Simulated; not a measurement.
With PBE (plane waves, PAW), Rh in the fcc (Cu type) structure (Fm-3m) relaxes to a = 3.830 Å. Rh has 12 nearest neighbours from 2.71 Å (cuboctahedral).

Electronic character: metallic (no gap).

The bulk modulus is 257 GPa. The relaxed-ion elastic constants in GPa are C11 = 409, C12 = 181, C44 = 183. The elastic constants imply a Debye temperature near 484 K.

Measured, for comparison: a (Å) 3.794 [static lattice; 0 K; as given in Daniel Mejia-Rodriguez, S. B. Trickey, Physical review. B. (2018), arXiv:1807.09216] against 3.830; B₀ (GPa) 271 [static lattice; 0 K; as given in H. Levämäki, M. P. J. Punkkinen, K. Kokko et al., Physical Review B (2014), arXiv:1402.3671] against 257; C11 (GPa) 413 [temperature not stated; as given in Michael J. Mehl, Dimitrios A. Papaconstantopoulos, Physical review. B, Condensed matter (1996), arXiv:mtrl-th/9602003] against 409. The calculation is for a static lattice.

Symmetry was held in the PBE relaxation. The run is not spin-polarised. As this level gives no gap, shear constants depend on the k-mesh and smearing (Fermi–Dirac, 0.1 eV here). On the denser mesh and wider smearing of the elastic run this cell carries a stress of 0.4 GPa. Spin–orbit coupling is left out wherever it is not named.

Potentials: the earlier of the program's two PAW sets.
